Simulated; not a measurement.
Question: AlNi (CsCl type, Pm-3m) is relaxed with the unnamed program at the PBEsol level (PAW). What lattice parameters of the conventional cell result?

Answer: a = 2.862 Å.

Measured, for comparison: a (Å) 2.882 [static lattice; 0 K; as given in H. Levämäki, M. P. J. Punkkinen, K. Kokko et al., Physical Review B (2014), arXiv:1402.3671] against 2.862. The calculation is for a static lattice.

Symmetry was held in the PBEsol relaxation; of distortions, only those at the zone centre were tested. The workflow began spin-polarised and lost its moments.

Potentials: the earlier of the program's two PAW sets. The files were generated under PBE; for other functionals the program regenerates the frozen cores, and for LDA and PBEsol the local potential too.
